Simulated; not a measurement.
How far a parabola holds: energy against volume of rock-salt LiI

Results of r²SCAN (PAW) for rock-salt LiI. Numerical settings: plane-wave cutoff 560 eV, 10×10×10 k mesh, Fermi–Dirac smearing 0.01 eV, scalar-relativistic PAW data made under PBE. The cell has no free parameter but its volume, all volumes share cutoff and mesh, and the runs aren't spin-polarised. Energies are free energies at the run's smearing, counted from the lowest row; static lattice.

```
V (Å³/atom)  E (meV/atom)
-----------  ------------
26.164               3.05
26.710               0.73
27.255               0.00
27.800               0.68
28.345               2.64
28.890                  ?
```

Taking a parabola for E over the 5 complete rows: With u = V - 27.3, the rows have u = -1.1360, -0.5900, -0.0450, 0.5000, 1.0450. Least squares gives E = -0.006 + 0.0579·u + 2.3951·u². Residuals (row less fit): 0.031, -0.064, 0.004, 0.058, -0.030; standard error 0.068 (degrees of freedom: 2). The fitted curve has its minimum at V = 27.3, where E = -0.01. Its curvature is d²E/dV² = 2 × 2.3951 meV/Å⁶, so B = V0·d²E/dV² × 0.1602 = 20.9 GPa.

Question: Estimate the missing E (V = 28.890); what did the run itself give?

Answer: u = 1.5900, so E = -0.006 + 0.0579 × 1.5900 + 2.3951 × 1.5900² = 6.141 meV/atom. The calculation gives 5.74 meV/atom, 0.401 meV/atom below the prediction (7.0 % of the range of E in the table). The row lies outside the fitted rows, so this is an extrapolation. From the scatter of the fitted rows alone, a prediction at this place has a standard error of 0.161 meV/atom, so the miss is 2.5 times that.

The residuals are curvature that a parabola lacks, not noise. A solid that stiffens under compression and softens on expansion lies above the parabola at the compressed end and under it at the expanded end, as this row does. A third-order Birch-Murnaghan fit to the whole scan has B0 = 20.8 GPa. Only scans are tabulated whose curvature falls smoothly with volume, and where the parabola meets the shown rows within 5 % of their range and misses the end by 0.1 meV or more.

Measured, for comparison: bulk modulus 24 GPa (0 K, extrapolated to 0 K; as tabulated in Doll and Stoll (1998), arXiv:cond-mat/9801031). Computed less measured: bulk modulus -13 %.

Spin–orbit coupling is not included.

The program is a quantum-chemistry and plane-wave code.
